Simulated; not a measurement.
Property card for NaI

NaI:
```
CELL_PARAMETERS angstrom
      0.00000     3.20159     3.20159
      3.20159     0.00000     3.20159
      3.20159     3.20159     0.00000
ATOMIC_POSITIONS crystal
  Na 0.00000 0.00000 0.00000
  I  0.50000 0.50000 0.50000
```

Space group Fm-3m (No. 225), rock salt; conventional cell a = b = c = 6.403 Å, α = β = γ = 90.00°.

Method: DFT-PBEsol with PAW potentials. Geometry: relaxed at this level of theory. Other levels are named where they apply.

**Cell and energy**

* **Volume per atom**: 32.82 Å³
* **Density**: 3.79 g/cm³
* **Formation energy from the elements (no fitted shifts)**: -1.26 eV/atom

**Electronic structure**

* **Band gap**: 3.59 eV (direct)
* **Valence-band maximum**: at Γ
* **Conduction-band minimum**: at Γ
* **Electron effective mass**: 0.26 mₑ (isotropic)
* **Electron effective mass with spin–orbit coupling**: 0.25 mₑ (isotropic)
* **Hole effective mass, band 1 of 3 at the edge**: 1.5 along [100], 8.0 along [110], 3.3 along [111] (mₑ)
* **Hole effective mass, band 2 of 3 at the edge**: 1.5 along [100], 1.5 along [110], 3.3 along [111] (mₑ)
* **Hole effective mass, band 3 of 3 at the edge**: 0.36 along [100], 0.30 along [110], 0.29 along [111] (mₑ)
* **Hole effective mass with spin–orbit coupling, band 1 of 2 at the edge**: 1.4 along [100], 2.4 along [110], 3.1 along [111] (mₑ)
* **Hole effective mass with spin–orbit coupling, band 2 of 2 at the edge**: 0.42 along [100], 0.37 along [110], 0.36 along [111] (mₑ)
* **HSE06 gap on the PBEsol cell**: 4.77 eV
* **Gap with spin–orbit coupling**: 3.25 eV

**Mechanics**

Bulk modulus (Birch–Murnaghan fit): 17.0 GPa
Pressure derivative B′: 4.8
Elastic constants (relaxed ions, GPa): C11 = 36.0, C12 = 7.6, C44 = 6.8
Mechanical stability: stable (all eigenvalues of C positive)
Hill bulk and shear moduli: 17.1 and 9.2 GPa
Young's modulus: 23.3 GPa
Poisson's ratio: 0.27
Debye temperature from the elastic constants: 161 K

**Dielectric response**

Electronic dielectric constant ε∞ (DFPT): 3.48
Static dielectric constant ε0 (ions relaxed, cell fixed): 7.35
Born charges (a third of the trace): Na +1.18, I -1.18 e

**Phonons**

- Highest zone-centre frequency (without LO–TO term): 118 cm⁻¹
- Zone-centre stability: no imaginary mode at Γ

Measured values beside these (the calculation is for a static lattice, so differences also hold thermal and zero-point effects unless the basis says static lattice):

| quantity | measured | PBEsol | basis and source |
|---|---|---|---|
| gap (eV) | 5.90 | 3.59 (3.25 with spin–orbit coupling); HSE06 4.77 | temperature not stated; as given in arXiv:2211.14644 |
| a (Å) | 6.409 | 6.403 | 0 K or low temperature; as given in Klaus Doll, Hermann Stoll, Physical review. B, Condensed matter (1998), arXiv:cond-mat/9801031 |
| B₀ (GPa) | 17.9 | 17.0 | 0 K or low temperature; 4 K; as given in Klaus Doll, Hermann Stoll, Physical review. B, Condensed matter (1998), arXiv:cond-mat/9801031 |
| ε∞ | 3.01 | 3.48 | room temperature; 297 K; as given in H. H. Li, Journal of Physical and Chemical Reference Data (1976), doi:10.1063/1.555536 |
| ε0 | 7.28 | 7.35 | temperature not stated; as given in arXiv:0709.1951 |
| K_Hill (GPa) | 15.9 | 17.1 | temperature not stated; as given in Cormac Toher, Corey Oses, Jose J. Plata et al., Physical Review Materials (2017), arXiv:1611.05714 |
| G_Hill (GPa) | 8.6 | 9.2 | temperature not stated; as given in Cormac Toher, Corey Oses, Jose J. Plata et al., Physical Review Materials (2017), arXiv:1611.05714 |
| ΔH_f (eV/atom) | -1.49 | -1.26 | room temperature; 298 K; as given in McBride, Gordon, Reno, NASA TM-4513 (1993) |

The cell was relaxed with PBEsol under the symmetry of its start. The references are the lowest solids computed at this level, not always the standard phases. Scalar-relativistic: spin–orbit coupling is off unless named, which matters more the heavier the elements.

Potentials: the later of the program's two PAW sets.
